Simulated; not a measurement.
# BSiHO (singlet): inputs that go wrong

4 inputs are run for BSiHO (singlet) as typed; the log has to tell whether the result can be used and what must change.

Method: the settings change from run to run; program: unnamed code, Gaussian basis.

23 further runs of the same task are left out: 8 that didn't finish, 15 set aside as unsound or not needed.

**1. The geometry**

The geometry is a PBE0/def2-TZVP stationary point (not a proven minimum) of the parent state, kept for this charge and spin.

4 atoms, charge 0, spin multiplicity 1.

Atoms are counted from 1 here; the program's logs count them from 0.

Bond lengths: B1–Si2 1.800 Å, B1–H4 1.175 Å, Si2–O3 1.513 Å. Angles: Si2–B1–H4 180.0°, B1–Si2–O3 180.0°.

**2. Try 1**

in.yaml

```yaml
crystal:
  periodic: [false, false, false]
  atoms:
    - {symbol: B, position_ang: [0.000000, 0.000000, 0.984275]}
    - {symbol: Si, position_ang: [0.000000, 0.000000, -0.815325]}
    - {symbol: O, position_ang: [0.000000, 0.000000, -2.328425]}
    - {symbol: H, position_ang: [0.000000, 0.000000, 2.159475]}
basis:
  gaussian: {orbitals: "6-31G*"}
magnetization: {spin_polarized: false}
hamiltonian: {xc: hf}
scf: {lower_state_search: off}
symmetry: c1
output: {orbitals: {seedname: orbitals}}
```

Launch:

```console
$ dft run in.yaml --threads 1 --pin off --events-out ev --progress --plain --max-ram 2393MiB
```

The program printed:

```text
Error: YAML parse error: error: line 13 column 1: unknown field `symmetry`, expected one of crystal, accuracy, basis, kpoints, hamiltonian, magnetization, projection, total_charge, correlation, batch, efield, external_charges, scf, relax, neb, saddle, md, ramp, phonons, dielectric, real_time, elastic, magnetic_configurations, gw, evaluate, workflow, output, checkpoint, execution
  --> <input>:13:1
   |
11 | hamiltonian: {xc: hf}
12 | scf: {lower_state_search: off}
13 | symmetry: c1
   | ^ unknown field `symmetry`, expected one of crystal, accuracy, basis, kpoints, hamiltonian, magnetization, projection, total_charge, correlation, batch, efield, external_charges, scf, relax, neb, saddle, md, ramp, phonons, dielectric, real_time, elastic, magnetic_configurations, gw, evaluate, workflow, output, checkpoint, execution
14 | output: {orbitals: {seedname: orbitals}}
   |
```

Run time: 0.03 s. Hardware: 1 thread of Arm Neoverse V2, shared host.

Diagnosis: The run was refused. The input holds a key that the program doesn't read here. Fix: remove it or spell it as the reference does.

**3. Try 2**

in.yaml

```yaml
crystal:
  periodic: [false, false, false]
  atoms:
    - {symbol: B, position_ang: [0.000000, 0.000000, 0.984275]}
    - {symbol: Si, position_ang: [0.000000, 0.000000, -0.815325]}
    - {symbol: O, position_ang: [0.000000, 0.000000, -2.328425]}
    - {symbol: H, position_ang: [0.000000, 0.000000, 2.159475]}
basis:
  gaussian: {orbitals: cc-pVDZ}
magnetization: {spin_polarized: false}
correlation: {method: mp2, frozen_orbitals: {B: 0}}
accuracy: high
```

Launched as before.

The program printed:

```text
Functional definition: HF
  name "HF"
  cite "Fock, Z. Phys. 61, 126 (1930) doi:10.1007/BF01340294"
  parent pbe
  exchange = exact_x
  correlation = 0
Error: "frozen_orbitals" has no count for Si
```

Run time: 0.03 s. Hardware: 1 thread of Arm Neoverse V2, shared host.

What is wrong: The run was refused. The frozen-orbital counts are incomplete or too large. To mend it, leave frozen_orbitals out, or give each element a count that its core has.

**4. Try 3**

in.yaml

```yaml
crystal:
  periodic: [false, false, false]
  atoms:
    - {symbol: B, position_ang: [0.000000, 0.000000, 0.984275]}
    - {symbol: Si, position_ang: [0.000000, 0.000000, -0.815325]}
    - {symbol: O, position_ang: [0.000000, 0.000000, -2.328425]}
    - {symbol: H, position_ang: [0.000000, 0.000000, 2.159475]}
basis:
  gaussian: {orbitals: def2-SVPD}
correlation: {active_space: {ras: {orbitals: [7, 0, 61], electrons: 11, max_holes: 2, max_particles: 2}, fixed_orbitals: true}}
scf: {lower_state_search: off}
output: {forces: true}
```

Same command.

The program printed:

```text
Functional definition: HF
  name "HF"
  cite "Fock, Z. Phys. 61, 126 (1930) doi:10.1007/BF01340294"
  parent pbe
  exchange = exact_x
  correlation = 0
these checks for a lower state are left out or cut short: starts, cluster_reference, orbital_swaps, neighbouring_geometries, increment
731 factors; integrals over basis functions are off by at most 7.6e-4 eV
mean field evaluation 1: about -10573.2961 eV, gradient 4.5e1 eV
mean field evaluation 2: about -10573.2971 eV, gradient 4.5e1 eV
mean field evaluation 4: about -10577.9952 eV, gradient 3.7e0 eV
mean field evaluation 8: about -10578.0636 eV, gradient 6.5e-4 eV
mean field -10578.06363896 eV, -388.7366686626 hartree, gradient 7.4e-6 eV, S^2 0.000000; 0 other end points of the search recorded, 0 dependent functions left out
reference -10578.06363896 eV, -388.7366686626 hartree; 14, 14 occupied and 61, 61 virtual orbitals, 731 factors
Error: 11 electrons in 68 orbitals form no window around the highest filled level of the reference
```

Run time: 0.42 s. Hardware: 1 thread of Arm Neoverse V2, shared host.

What is wrong: The run stopped with an error. The electron count of the restricted space is wrong. To mend it, count the correlated electrons again.

**5. Try 4**

in.yaml

```yaml
crystal:
  periodic: [false, false, false]
  atoms:
    - {symbol: B, position_ang: [0.000000, 0.000000, 0.984275]}
    - {symbol: Si, position_ang: [0.000000, 0.000000, -0.815325]}
    - {symbol: O, position_ang: [0.000000, 0.000000, -2.328425]}
    - {symbol: H, position_ang: [0.000000, 0.000000, 2.159475]}
basis:
  gaussian: {orbitals: "6-31G*"}
magnetization: {spin_polarized: false}
correlation: {method: ccsdtqp, electrons: outside_noble_gas}
accuracy: high
```

The command is unchanged.

The program printed:

```text
Error: YAML parse error: error: line 11 column 23: unknown variant `ccsdtqp`, expected one of mp2, rpa, ccsd, ccsd_t, bccd, bccd_t, ccsdt, ccsdt_q, ccsdt_q_b, ccsdtq, fci, sc_nevpt2, fic_nevpt4_sd, fic_mrcisd_q, fic_mrcisd_q_relaxed
  --> <input>:11:23
   |
 9 |   gaussian: {orbitals: "6-31G*"}
10 | magnetization: {spin_polarized: false}
11 | correlation: {method: ccsdtqp, electrons: outside_noble_gas}
   |                       ^ unknown variant `ccsdtqp`, expected one of mp2, rpa, ccsd, ccsd_t, bccd, bccd_t, ccsdt, ccsdt_q, ccsdt_q_b, ccsdtq, fci, sc_nevpt2, fic_nevpt4_sd, fic_mrcisd_q, fic_mrcisd_q_relaxed
12 | accuracy: high
   |
```

It took 0.03 s on 1 thread of Arm Neoverse V2, shared host.

What is wrong: The run was refused. The method's name isn't one that the program knows. Cure: name one from the list in the message.

**6. How the runs ended**

```csv
try,level,ended,cause,time
1,HF/6-31G*,refused,the input holds a key that the program doesn't read here,0.03 s
2,MP2 on RHF/cc-pVDZ,refused,the frozen-orbital counts are incomplete or too large,0.03 s
3,CISD/def2-SVPD,stopped by an error,the electron count of the restricted space is wrong,0.42 s
4,'ccsdtqp'/6-31G*,refused,the method's name isn't one that the program knows,0.03 s
```

3 refused, 1 stopped by an error.
